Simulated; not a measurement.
# C5H6: a spread of methods and bases

How do the results and run time of C5H6 respond when the settings are drawn wide?

The runs use an electronic-structure code, Gaussian basis; the settings change from run to run.

### Step 1. The molecule

The structure was relaxed beforehand with PBE0-D4 in a triple-zeta def2 set.

SMILES `C1=C[C@H]2C[C@@H]12`, 11 atoms, charge 0, spin multiplicity 1.

Atoms are counted from 1 here; the program's logs count them from 0.

Bond lengths: C1–C2 1.337 Å, C1–C5 1.511 Å, C1–H6 1.083 Å, C2–C3 1.511 Å, C2–H7 1.083 Å, C3–C4 1.507 Å, C3–C5 1.512 Å, C3–H8 1.081 Å, C4–C5 1.507 Å, C4–H9 1.085 Å, C4–H10 1.087 Å, C5–H11 1.081 Å. Angles: C2–C1–C5 93.3°, C2–C1–H6 133.9°, C5–C1–H6 132.0°, C1–C2–C3 93.3°, C1–C2–H7 133.9°, C3–C2–H7 132.0°, C2–C3–C4 109.1°, C2–C3–C5 86.7°, C2–C3–H8 127.7°, C4–C3–C5 59.9°, C4–C3–H8 122.2°, C5–C3–H8 126.1°, C3–C4–C5 60.2°, C3–C4–H9 119.2°, C3–C4–H10 116.0°, C5–C4–H9 119.2°, C5–C4–H10 116.0°, H9–C4–H10 115.3° and more.

### Step 2. r2SCAN0/pcseg-2

Options: charge -1, multiplicity 2, D4 dispersion.

in.yaml

```yaml
crystal:
  periodic: [false, false, false]
  atoms:
    - {symbol: C, position_ang: [-0.775476, 0.257736, -1.077605]}
    - {symbol: C, position_ang: [-0.823309, -0.948181, -0.502264]}
    - {symbol: C, position_ang: [0.469564, -0.737174, 0.251209]}
    - {symbol: C, position_ang: [0.353270, 0.507687, 1.093197]}
    - {symbol: C, position_ang: [0.523777, 0.626767, -0.399767]}
    - {symbol: H, position_ang: [-1.478169, 0.838956, -1.662661]}
    - {symbol: H, position_ang: [-1.579762, -1.721425, -0.441036]}
    - {symbol: H, position_ang: [1.295506, -1.427616, 0.353453]}
    - {symbol: H, position_ang: [-0.604662, 0.757881, 1.537653]}
    - {symbol: H, position_ang: [1.223870, 0.759772, 1.693818]}
    - {symbol: H, position_ang: [1.395381, 1.085606, -0.845998]}
basis:
  gaussian: {orbitals: pcseg-2}
total_charge: -1
magnetization: {spin_polarized: true, initial_magnetization: 1}
hamiltonian: {xc: {name: r2SCAN0}, dispersion: d4}
output: {forces: true}
```

On the command line:

```bash
> dft run in.yaml --threads 4 --pin off --events-out ev --progress --plain --max-ram 10444MiB
```

The log of the run, shortened:

```text
Functional definition: r2SCAN0
  name "r2SCAN0"
  cite "Bursch, Neugebauer, Ehlert & Grimme, J. Chem. Phys. 156, 134105 (2022) doi:10.1063/5.0086040"
  cite "Furness, Kaplan, Ning, Perdew & Sun, J. Phys. Chem. Lett. 11, 8208 (2020) doi:10.1021/acs.jpclett.0c02405"
  cite "Furness, Kaplan, Ning, Perdew & Sun, J. Phys. Chem. Lett. 11, 9248 (2020) doi:10.1021/acs.jpclett.0c03077"
  parent r2scan
[...]
1112 factors; their error is unknown
[...]
mean field -5275.94386658 eV, -193.8873609335 hartree, gradient 7.8e-6 eV, S^2 0.757225; 5 other end points of the search recorded, 0 dependent functions left out
[...]
reference -5275.94388252 eV, -193.8873615194 hartree; 19, 18 occupied and 215, 216 virtual orbitals, 1112 factors
Total energy: -5276.01712545 eV, -193.8900531475 hartree
Atom 0 at    -0.775476     0.257736    -1.077605 Å, force     0.573004     3.692395    -2.368043 eV/Å
Atom 1 at    -0.823309    -0.948181    -0.502264 Å, force     0.260035    -4.190513     1.393943 eV/Å
Atom 2 at     0.469564    -0.737174     0.251209 Å, force    -0.983189    -0.620131    -0.055477 eV/Å
Atom 3 at     0.353270     0.507687     1.093197 Å, force     0.768597     0.313732     0.720715 eV/Å
Atom 4 at     0.523777     0.626767    -0.399767 Å, force    -0.943148     0.410247    -0.544927 eV/Å
Atom 5 at    -1.478169     0.838956    -1.662661 Å, force     0.055712     0.187206     0.266032 eV/Å
Atom 6 at    -1.579762    -1.721425    -0.441036 Å, force     0.051230     0.085504     0.314799 eV/Å
Atom 7 at     1.295506    -1.427616     0.353453 Å, force     0.051661    -0.001562     0.182784 eV/Å
Atom 8 at    -0.604662     0.757881     1.537653 Å, force     0.075631    -0.039642    -0.077012 eV/Å
Atom 9 at     1.223870     0.759772     1.693818 Å, force     0.033096     0.023219     0.051876 eV/Å
Atom 10 at     1.395381     1.085606    -0.845998 Å, force     0.057371     0.139544     0.115309 eV/Å
Dipole moment:     0.441789     0.161345     0.374743 e Å
```

Wall time 17 s (4 threads of Arm Neoverse V2, shared host); peak memory 0.71 GiB.

Largest force 4.424 eV/Å, ⟨S²⟩ 0.757.

### Step 3. SVWN5/aug-pcseg-2

Options: density fitting with cc-pVTZ-jkfit.

Edit in.yaml of step 2 so:

```diff
@@ -15,6 +15,4 @@
 basis:
-  gaussian: {orbitals: pcseg-2}
-total_charge: -1
-magnetization: {spin_polarized: true, initial_magnetization: 1}
-hamiltonian: {xc: {name: r2SCAN0}, dispersion: d4}
+  gaussian: {orbitals: aug-pcseg-2, fitting: {mean_field: cc-pVTZ-jkfit}}
+hamiltonian: {xc: {name: SVWN5}}
 output: {forces: true}
```

The command is unchanged.

The log of the run, shortened:

```text
Functional definition: SVWN5
  name "SVWN5"
  cite "Dirac, Proc. Camb. Phil. Soc. 26, 376 (1930) doi:10.1017/S0305004100016108"
  cite "Slater, Phys. Rev. 81, 385 (1951) doi:10.1103/PhysRev.81.385"
  cite "Vosko, Wilk & Nusair, Can. J. Phys. 58, 1200 (1980) doi:10.1139/p80-159"
[...]
575 factors; integrals over basis functions are off by at most 7.6e-1 eV
[...]
mean field -5232.65450240 eV, -192.2965061424 hartree, gradient 3.7e-5 eV, S^2 0.000000; 0 other end points of the search recorded, 0 dependent functions left out
[...]
reference -5232.65457139 eV, -192.2965086780 hartree; 18, 18 occupied and 350, 350 virtual orbitals, 575 factors
Total energy: -5232.65457139 eV, -192.2965086780 hartree
Atom 0 at    -0.775476     0.257736    -1.077605 Å, force     0.384315     0.053063     0.206426 eV/Å
Atom 1 at    -0.823309    -0.948181    -0.502264 Å, force     0.385506     0.103065     0.184937 eV/Å
Atom 2 at     0.469564    -0.737174     0.251209 Å, force    -0.438754     0.313946    -0.094801 eV/Å
Atom 3 at     0.353270     0.507687     1.093197 Å, force     0.078973    -0.231222    -0.478476 eV/Å
Atom 4 at     0.523777     0.626767    -0.399767 Å, force    -0.461484    -0.240860     0.172625 eV/Å
Atom 5 at    -1.478169     0.838956    -1.662661 Å, force    -0.208687     0.175168    -0.180264 eV/Å
Atom 6 at    -1.579762    -1.721425    -0.441036 Å, force    -0.225234    -0.236420     0.016075 eV/Å
Atom 7 at     1.295506    -1.427616     0.353453 Å, force     0.261332    -0.188585     0.035846 eV/Å
Atom 8 at    -0.604662     0.757881     1.537653 Å, force    -0.304557     0.058412     0.097013 eV/Å
Atom 9 at     1.223870     0.759772     1.693818 Å, force     0.254816     0.064405     0.156518 eV/Å
Atom 10 at     1.395381     1.085606    -0.845998 Å, force     0.273774     0.129028    -0.115899 eV/Å
Dipole moment:     0.071451     0.033304     0.075666 e Å
```

Wall time 2.4 s (4 threads of Arm Neoverse V2, shared host); peak memory 0.5 GiB.

Largest force 0.548 eV/Å, dipole 0.52 D.

### Step 4. wB97/def2-SVP

This run has charge +1, multiplicity 2, density fitting with cc-pVTZ-jkfit.

Edit in.yaml of step 3 so:

```diff
@@ -15,4 +15,6 @@
 basis:
-  gaussian: {orbitals: aug-pcseg-2, fitting: {mean_field: cc-pVTZ-jkfit}}
-hamiltonian: {xc: {name: SVWN5}}
+  gaussian: {orbitals: def2-SVP, fitting: {mean_field: cc-pVTZ-jkfit}}
+total_charge: 1
+magnetization: {spin_polarized: true, initial_magnetization: 1}
+hamiltonian: {xc: {name: wB97}}
 output: {forces: true}
```

Same command.

The log of the run, shortened:

```text
Functional definition: wB97
  name "wB97"
  cite "Chai & Head-Gordon, J. Chem. Phys. 128, 084106 (2008) doi:10.1063/1.2834918"
  cite "Becke, J. Chem. Phys. 107, 8554 (1997) doi:10.1063/1.475007"
[...]
  # The coefficients of nought are those of the uniform gas.
[...]
      + integral(e_c_pw_opposite_spin*poly(b97_u_opposite, 1, cos1, cos2, cos3, cos4))
575 factors; integrals over basis functions are off by at most 1.4e-1 eV
575 factors; integrals over basis functions are off by at most 6.0e-7 eV
[...]
mean field -5266.44398308 eV, -193.5382466544 hartree, gradient 6.7e-5 eV, S^2 0.753844; 0 other end points of the search recorded, 0 dependent functions left out
[...]
reference -5266.44397509 eV, -193.5382463605 hartree; 18, 17 occupied and 82, 83 virtual orbitals, 575 factors
Total energy: -5266.44397509 eV, -193.5382463605 hartree
[...]
Atom 1 at    -0.823309    -0.948181    -0.502264 Å, force     1.213823    -1.955286     2.757898 eV/Å
Atom 2 at     0.469564    -0.737174     0.251209 Å, force    -1.642967    -2.229360     0.572406 eV/Å
Atom 3 at     0.353270     0.507687     1.093197 Å, force    -0.025476    -0.404449    -0.848698 eV/Å
Atom 4 at     0.523777     0.626767    -0.399767 Å, force    -1.477765     1.948640    -1.420814 eV/Å
Atom 5 at    -1.478169     0.838956    -1.662661 Å, force    -0.098365     0.093797    -0.767546 eV/Å
Atom 6 at    -1.579762    -1.721425    -0.441036 Å, force    -0.127775    -0.648740    -0.413773 eV/Å
Atom 7 at     1.295506    -1.427616     0.353453 Å, force     0.308642    -0.464444     0.097404 eV/Å
Atom 8 at    -0.604662     0.757881     1.537653 Å, force    -0.342269     0.037480     0.049884 eV/Å
Atom 9 at     1.223870     0.759772     1.693818 Å, force     0.429150    -0.012490     0.009727 eV/Å
Atom 10 at     1.395381     1.085606    -0.845998 Å, force     0.340759     0.346621    -0.289922 eV/Å
Dipole moment:    -0.102577    -0.043701    -0.100169 e Å
```

Wall time 4.3 s (4 threads of Arm Neoverse V2, shared host).

Largest force 3.592 eV/Å, ⟨S²⟩ 0.754.

### Step 5. wB97/aug-cc-pVTZ

Options: atoms shaken by 0.08 Å, density fitting with def2-universal-jkfit, relativity set to scalar.

in.yaml

```yaml
crystal:
  periodic: [false, false, false]
  atoms:
    - {symbol: C, position_ang: [-0.831769, 0.213183, -1.126970]}
    - {symbol: C, position_ang: [-0.702932, -1.044588, -0.530309]}
    - {symbol: C, position_ang: [0.496335, -0.721989, 0.260765]}
    - {symbol: C, position_ang: [0.476913, 0.514412, 1.136677]}
    - {symbol: C, position_ang: [0.419978, 0.555324, -0.361800]}
    - {symbol: H, position_ang: [-1.349724, 0.793236, -1.701589]}
    - {symbol: H, position_ang: [-1.584418, -1.747142, -0.455142]}
    - {symbol: H, position_ang: [1.278822, -1.396754, 0.442072]}
    - {symbol: H, position_ang: [-0.464345, 0.837249, 1.541020]}
    - {symbol: H, position_ang: [1.170549, 0.603961, 1.701250]}
    - {symbol: H, position_ang: [1.390214, 0.966099, -0.887998]}
basis:
  gaussian: {orbitals: aug-cc-pVTZ, fitting: {mean_field: def2-universal-jkfit}}
hamiltonian: {xc: {name: wB97}, pseudopotentials: {relativity: scalar}}
output: {forces: true}
```

The command is unchanged.

The log of the run, shortened:

```text
Functional definition: wB97
  name "wB97"
  cite "Chai & Head-Gordon, J. Chem. Phys. 128, 084106 (2008) doi:10.1063/1.2834918"
  cite "Becke, J. Chem. Phys. 107, 8554 (1997) doi:10.1063/1.475007"
[...]
  # The coefficients of nought are those of the uniform gas.
[...]
      + integral(e_c_pw_opposite_spin*poly(b97_u_opposite, 1, cos1, cos2, cos3, cos4))
483 factors; integrals over basis functions are off by at most 9.5e-1 eV
483 factors; integrals over basis functions are off by at most 9.0e-4 eV
[...]
mean field -5280.20676994 eV, -194.0440197425 hartree, gradient 6.1e-5 eV, S^2 0.000000; 0 other end points of the search recorded, 0 dependent functions left out
[...]
reference -5280.20675061 eV, -194.0440190324 hartree; 18, 18 occupied and 350, 350 virtual orbitals, 483 factors
Total energy: -5280.20675061 eV, -194.0440190324 hartree
Relativity: scalar
[...]
Atom 1 at    -0.702932    -1.044588    -0.530309 Å, force    -4.597817     1.624420    -1.242317 eV/Å
Atom 2 at     0.496335    -0.721989     0.260765 Å, force    -0.858928    -1.871687     1.292347 eV/Å
Atom 3 at     0.476913     0.514412     1.136677 Å, force   -11.421956    -1.516228    -7.030485 eV/Å
Atom 4 at     0.419978     0.555324    -0.361800 Å, force     5.954754     4.096147    -2.842900 eV/Å
Atom 5 at    -1.349724     0.793236    -1.701589 Å, force    -3.620968     2.952343    -3.298175 eV/Å
Atom 6 at    -1.584418    -1.747142    -0.455142 Å, force     1.445828     0.027473    -0.038316 eV/Å
Atom 7 at     1.278822    -1.396754     0.442072 Å, force     1.278023    -0.587782    -0.322856 eV/Å
Atom 8 at    -0.464345     0.837249     1.541020 Å, force    -0.445701    -0.228600     0.616093 eV/Å
Atom 9 at     1.170549     0.603961     1.701250 Å, force     9.335580     1.661404     6.290143 eV/Å
Atom 10 at     1.390214     0.966099    -0.887998 Å, force    -2.074498    -0.594033     0.840374 eV/Å
Dipole moment:     0.040917     0.048123     0.086367 e Å
```

Wall time 10 s (4 threads of Arm Neoverse V2, shared host); peak memory 1.1 GiB.

Largest force 13.498 eV/Å, dipole 0.51 D.

(Part 1 of 2 ends here.)
